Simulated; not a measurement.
**HS (quartet): correlated methods under varied settings**

Aim: run HS (quartet) at one geometry under a spread of methods and options, and see what each costs and gives.

The runs use an electronic-structure code, Gaussian basis; the settings change from run to run.

16 further runs of the same task are left out: 7 that didn't finish, 9 set aside as unsound or not needed.

### Step 1. The geometry

The geometry is a PBE0/def2-TZVPD stationary point (not a proven minimum) of the parent state, kept for this charge and spin.

2 atoms, charge 0, spin multiplicity 4.

Atoms are counted from 1 here; the program's logs count them from 0.

No contacts short enough for the rule that draws bonds.

Geometry (Å):

```xyz
2
charge 0, multiplicity 4
S     0.0000    0.0000    0.0000
H     0.0000    0.0000    1.9484
```

### Step 2. MP2 on ROHF/def2-SVPD

in.yaml reads:

```yaml
crystal:
  periodic: [false, false, false]
  atoms:
    - {symbol: S, position_ang: [0.000000, 0.000000, 0.000000]}
    - {symbol: H, position_ang: [0.000000, 0.000000, 1.948400]}
basis:
  gaussian: {orbitals: def2-SVPD}
magnetization: {spin_polarized: false, initial_magnetization: 3}
correlation: {method: mp2, electrons: all}
```

Started as:

```bash
$ dft run in.yaml --threads 1 --pin off --events-out ev --progress --plain --max-ram 2393MiB
```

Output:

```text
Functional definition: HF
  name "HF"
  cite "Fock, Z. Phys. 61, 126 (1930) doi:10.1007/BF01340294"
  parent pbe
  exchange = exact_x
  correlation = 0
324 factors; integrals over basis functions are off by at most 1.5e-3 eV
mean field evaluation 1: about -10824.9575 eV, gradient 8.6e0 eV
mean field evaluation 2: about -10824.9615 eV, gradient 8.6e0 eV
mean field evaluation 4: about -10825.8105 eV, gradient 1.4e0 eV
mean field evaluation 8: about -10825.8585 eV, gradient 1.5e-1 eV
mean field evaluation 16: about -10825.1181 eV, gradient 1.9e-1 eV
mean field evaluation 32: about -10825.4040 eV, gradient 2.7e0 eV
mean field evaluation 64: about -10825.1187 eV, gradient 1.6e-6 eV
mean field -10825.85897250 eV, -397.8429792085 hartree, gradient 3.0e-6 eV, S^2 3.750000; 9 other end points of the search recorded, 0 dependent functions left out
mean field evaluation 96: about -10825.2406 eV, gradient 2.5e-4 eV
reference -10825.85897250 eV, -397.8429792085 hartree; 10, 7 occupied and 25, 28 virtual orbitals, 324 factors
second order -2.97625594 eV of doubles, -0.11064360 eV of singles
Total energy: -10828.94587203 eV, -397.9564206740 hartree
```

Run time: 6.5 s. Hardware: 1 thread of Intel Xeon at 2.50GHz, shared host.

### Step 3. MRCISD+Q(relaxed)(3,5)/aug-cc-pVDZ

in.yaml reads:

```yaml
crystal:
  periodic: [false, false, false]
  atoms:
    - {symbol: S, position_ang: [0.000000, 0.000000, 0.000000]}
    - {symbol: H, position_ang: [0.000000, 0.000000, 1.948400]}
basis:
  gaussian: {orbitals: aug-cc-pVDZ}
magnetization: {spin_polarized: false, initial_magnetization: 3}
correlation: {method: fic_mrcisd_q_relaxed, electrons: outside_noble_gas, active_space: {window: {electrons: 3, orbitals: 5}, states: [{multiplicity: 4, weights: [1, 1]}]}}
```

Same command.

Output:

```text
Functional definition: HF
  name "HF"
  cite "Fock, Z. Phys. 61, 126 (1930) doi:10.1007/BF01340294"
  parent pbe
  exchange = exact_x
  correlation = 0
598 factors; integrals over basis functions are off by at most 1.7e-7 eV
mean field evaluation 1: about -10828.3359 eV, gradient 8.8e0 eV
mean field evaluation 2: about -10828.3362 eV, gradient 8.8e0 eV
mean field evaluation 4: about -10829.2864 eV, gradient 1.5e0 eV
mean field evaluation 8: about -10829.3387 eV, gradient 1.3e-3 eV
mean field evaluation 16: about -10828.5901 eV, gradient 6.2e-4 eV
mean field evaluation 32: about -10828.5897 eV, gradient 1.9e-1 eV
mean field -10829.33872065 eV, -397.9708575945 hartree, gradient 2.1e-6 eV, S^2 3.750000; 7 other end points of the search recorded, 0 dependent functions left out
reference -10829.33872065 eV, -397.9708575945 hartree; 10, 7 occupied and 26, 29 virtual orbitals, 598 factors
state -10829.14400347 eV, -397.9637018702 hartree
state -10823.76057550 eV, -397.7658645411 hartree
contracted CI cycle   1: correlation 0.00000000 eV, 0.0000000000 hartree, residual 1.37e1 eV
contracted CI cycle   2: correlation -3.40983243 eV, -0.1253090305 hartree, residual 2.04e0 eV
contracted CI cycle   3: correlation -3.49360986 eV, -0.1283877944 hartree, residual 4.90e-1 eV
contracted CI cycle   4: correlation -3.49981684 eV, -0.1286158967 hartree, residual 1.61e-1 eV
contracted CI cycle   5: correlation -3.50047338 eV, -0.1286400239 hartree, residual 5.28e-2 eV
contracted CI cycle   6: correlation -3.50055161 eV, -0.1286428990 hartree, residual 1.99e-2 eV
contracted CI cycle   7: correlation -3.50056171 eV, -0.1286432700 hartree, residual 8.14e-3 eV
contracted CI cycle   8: correlation -3.50056355 eV, -0.1286433375 hartree, residual 3.15e-3 eV
contracted CI cycle   9: correlation -3.50056377 eV, -0.1286433459 hartree, residual 1.05e-3 eV
state -10829.14400347 eV, -397.9637018702 hartree; corrected -10832.91887599 eV, -398.1024258767 hartree
contracted CI cycle   1: correlation 0.00000000 eV, 0.0000000000 hartree, residual 1.34e1 eV
contracted CI cycle   2: correlation -3.53676876 eV, -0.1299738546 hartree, residual 2.48e0 eV
contracted CI cycle   3: correlation -3.76199465 eV, -0.1382507533 hartree, residual 1.34e0 eV
contracted CI cycle   4: correlation -3.76048348 eV, -0.1381952188 hartree, residual 1.17e0 eV
contracted CI cycle   5: correlation -3.80010083 eV, -0.1396511296 hartree, residual 9.58e-1 eV
contracted CI cycle   6: correlation -3.81302811 eV, -0.1401261984 hartree, residual 1.60e0 eV
contracted CI cycle   7: correlation -3.80878602 eV, -0.1399703045 hartree, residual 3.40e-1 eV
contracted CI cycle   8: correlation -3.81160128 eV, -0.1400737634 hartree, residual 2.33e-1 eV
contracted CI cycle   9: correlation -3.81160119 eV, -0.1400737602 hartree, residual 2.37e-1 eV
contracted CI cycle  10: correlation -3.81227232 eV, -0.1400984237 hartree, residual 1.58e-1 eV
contracted CI cycle  11: correlation -3.81132278 eV, -0.1400635289 hartree, residual 4.59e-1 eV
contracted CI cycle  12: correlation -3.81280482 eV, -0.1401179927 hartree, residual 1.00e-1 eV
contracted CI cycle  13: correlation -3.81306608 eV, -0.1401275939 hartree, residual 7.05e-2 eV
contracted CI cycle  14: correlation -3.81297956 eV, -0.1401244144 hartree, residual 6.35e-2 eV
contracted CI cycle  15: correlation -3.81304175 eV, -0.1401266998 hartree, residual 3.92e-2 eV
contracted CI cycle  16: correlation -3.81304104 eV, -0.1401266737 hartree, residual 3.44e-2 eV
contracted CI cycle  17: correlation -3.81306007 eV, -0.1401273730 hartree, residual 2.76e-2 eV
contracted CI cycle  18: correlation -3.81305826 eV, -0.1401273066 hartree, residual 5.14e-2 eV
contracted CI cycle  19: correlation -3.81306756 eV, -0.1401276484 hartree, residual 1.31e-2 eV
contracted CI cycle  20: correlation -3.81308392 eV, -0.1401282495 hartree, residual 9.68e-2 eV
contracted CI cycle  21: correlation -3.81307211 eV, -0.1401278156 hartree, residual 1.13e-2 eV
contracted CI cycle  22: correlation -3.81307407 eV, -0.1401278873 hartree, residual 7.50e-3 eV
contracted CI cycle  23: correlation -3.81307400 eV, -0.1401278848 hartree, residual 7.22e-3 eV
contracted CI cycle  24: correlation -3.81307536 eV, -0.1401279350 hartree, residual 5.13e-3 eV
contracted CI cycle  25: correlation -3.81307535 eV, -0.1401279344 hartree, residual 5.40e-3 eV
contracted CI cycle  26: correlation -3.81307582 eV, -0.1401279518 hartree, residual 4.11e-3 eV
contracted CI cycle  27: correlation -3.81307688 eV, -0.1401279906 hartree, residual 3.33e-2 eV
contracted CI cycle  28: correlation -3.81307603 eV, -0.1401279596 hartree, residual 1.71e-3 eV
contracted CI cycle  29: correlation -3.81307610 eV, -0.1401279619 hartree, residual 2.94e-3 eV
contracted CI cycle  30: correlation -3.81307608 eV, -0.1401279615 hartree, residual 1.36e-3 eV
contracted CI cycle  31: correlation -3.81307610 eV, -0.1401279622 hartree, residual 7.32e-4 eV
state -10823.76057550 eV, -397.7658645411 hartree; corrected -10828.11446275 eV, -397.9258669463 hartree
Total energy: -10830.51666937 eV, -398.0141464115 hartree
```

It took 14 s on 1 thread of Intel Xeon at 2.50GHz, shared host.

From the report: 4 determinants; active occupations (of the averaged states) 1.00, 1.00, 0.50, 0.50, 0.00.

### Step 4. NEVPT2(3,10)/6-31++G**

in.yaml reads:

```yaml
crystal:
  periodic: [false, false, false]
  atoms:
    - {symbol: S, position_ang: [0.000000, 0.000000, 0.000000]}
    - {symbol: H, position_ang: [0.000000, 0.000000, 1.948400]}
basis:
  gaussian: {orbitals: "6-31++G**"}
magnetization: {spin_polarized: false, initial_magnetization: 3}
correlation: {method: sc_nevpt2, electrons: valence, active_space: {window: {electrons: 3, orbitals: 10}}}
```

The command is unchanged.

Output:

```text
Functional definition: HF
  name "HF"
  cite "Fock, Z. Phys. 61, 126 (1930) doi:10.1007/BF01340294"
  parent pbe
  exchange = exact_x
  correlation = 0
247 factors; integrals over basis functions are off by at most 1.4e-3 eV
mean field evaluation 1: about -10827.7172 eV, gradient 8.7e0 eV
mean field evaluation 2: about -10827.7348 eV, gradient 8.7e0 eV
mean field evaluation 4: about -10828.6843 eV, gradient 1.6e0 eV
mean field evaluation 8: about -10828.7385 eV, gradient 1.3e-1 eV
mean field evaluation 16: about -10827.7246 eV, gradient 5.4e0 eV
mean field evaluation 32: about -10828.6351 eV, gradient 3.3e0 eV
mean field evaluation 64: about -10827.9594 eV, gradient 7.0e-1 eV
mean field -10828.73889585 eV, -397.9488144397 hartree, gradient 1.3e-6 eV, S^2 3.750000; 9 other end points of the search recorded, 0 dependent functions left out
reference -10828.73889585 eV, -397.9488144397 hartree; 10, 7 occupied and 19, 22 virtual orbitals, 247 factors
state -10828.96199715 eV, -397.9570132611 hartree
state -10828.96199715 eV, -397.9570132611 hartree; corrected -10831.15897101 eV, -398.0377505615 hartree
Total energy: -10831.15897101 eV, -398.0377505615 hartree
```

It took 11 s on 1 thread of Intel Xeon at 2.50GHz, shared host.

From the report: 36 determinants; active occupations 1.00, 1.00, 1.00, 0.00, 0.00, 0.00, 0.00, 0.00, 0.00, 0.00.

### Step 5. CCSDT(Q) on ROHF/cc-pVDZ

in.yaml reads:

```yaml
crystal:
  periodic: [false, false, false]
  atoms:
    - {symbol: S, position_ang: [0.000000, 0.000000, 0.000000]}
    - {symbol: H, position_ang: [0.000000, 0.000000, 1.948400]}
basis:
  gaussian: {orbitals: cc-pVDZ}
magnetization: {spin_polarized: false, initial_magnetization: 3}
correlation: {method: ccsdt_q, electrons: all}
```

Same command.

Output:

```text
Functional definition: HF
  name "HF"
  cite "Fock, Z. Phys. 61, 126 (1930) doi:10.1007/BF01340294"
  parent pbe
  exchange = exact_x
  correlation = 0
404 factors; integrals over basis functions are off by at most 1.0e-7 eV
mean field evaluation 1: about -10828.4574 eV, gradient 8.5e0 eV
mean field evaluation 2: about -10828.4997 eV, gradient 8.4e0 eV
mean field evaluation 4: about -10829.2475 eV, gradient 1.4e0 eV
mean field evaluation 8: about -10829.2914 eV, gradient 9.3e-2 eV
mean field evaluation 16: about -10829.2549 eV, gradient 1.3e0 eV
mean field evaluation 32: about -10828.5889 eV, gradient 5.1e-1 eV
mean field evaluation 64: about -10828.5324 eV, gradient 1.5e-6 eV
mean field evaluation 96: about -10828.4969 eV, gradient 2.2e0 eV
mean field evaluation 128: about -10829.2915 eV, gradient 3.4e-2 eV
mean field -10829.29154634 eV, -397.9691239704 hartree, gradient 8.7e-6 eV, S^2 3.750000; 9 other end points of the search recorded, 0 dependent functions left out
mean field evaluation 160: about -10829.3245 eV, gradient 1.8e0 eV
mean field evaluation 192: about -10828.6434 eV, gradient 2.8e-1 eV
determinant -10829.29154634 eV, -397.9691239704 hartree, with singles and doubles -10832.62914924 eV, -398.0917786149 hartree
determinant -10828.53242550 eV, -397.9412267941 hartree, with singles and doubles -10831.67988749 eV, -398.0568938890 hartree
reference -10829.29154634 eV, -397.9691239704 hartree; 10, 7 occupied and 13, 16 virtual orbitals, 404 factors
second order -2.70250894 eV of doubles, -0.10587918 eV of singles
cycle   1  -3.20986597 eV  change   -4.0e-1 eV  update   4.5e-2
cycle   2  -3.38409218 eV  change   -1.7e-1 eV  update   1.9e-2
cycle   3  -3.39644986 eV  change   -1.2e-2 eV  update   7.5e-3
cycle   4  -3.39723642 eV  change   -7.9e-4 eV  update   2.7e-3
cycle   5  -3.39644016 eV  change    8.0e-4 eV  update   9.9e-4
cycle   6  -3.39640866 eV  change    3.1e-5 eV  update   1.8e-4
cycle   7  -3.39649504 eV  change   -8.6e-5 eV  update   6.5e-5
cycle   8  -3.39647485 eV  change    2.0e-5 eV  update   1.7e-5
cycle   9  -3.39646743 eV  change    7.4e-6 eV  update   5.0e-6
cycle  10  -3.39646894 eV  change   -1.5e-6 eV  update   1.6e-6
perturbative correction -0.00356307 eV, -0.0001309406 hartree
Total energy: -10832.69157835 eV, -398.0940728421 hartree
```

Wall time 34 s (1 thread of Intel Xeon at 2.50GHz, shared host); peak memory 0.32 GiB.

From the report: correlation -3.4000 eV; T1 0.013; largest double amplitude 0.05.

### Step 6. The runs in one table

```
                                                      level         correlated  functions  energy (eV)   time
                                      MP2 on ROHF/def2-SVPD                all         35  -10828.9459  6.5 s
MRCISD+Q(relaxed)(3,5)/aug-cc-pVDZ (mean of several states)  outside noble gas         36  -10830.5167   14 s
                                     NEVPT2(3,10)/6-31++G**            valence         29  -10831.1590   11 s
                                   CCSDT(Q) on ROHF/cc-pVDZ                all         23  -10832.6916   34 s
```

### Step 7. What came out

| quantity | value |
| --- | --- |
| runs | 4 |
| quickest | MP2 on ROHF/def2-SVPD, 6.5 s |
| slowest | CCSDT(Q) on ROHF/cc-pVDZ, 34 s |

In words: Total energies in different bases, with other cores or another treatment of relativity can't be set against each other. CCSDT(Q) on ROHF/cc-pVDZ took 5 times as long as MP2 on ROHF/def2-SVPD; the jobs differ in more than the method.
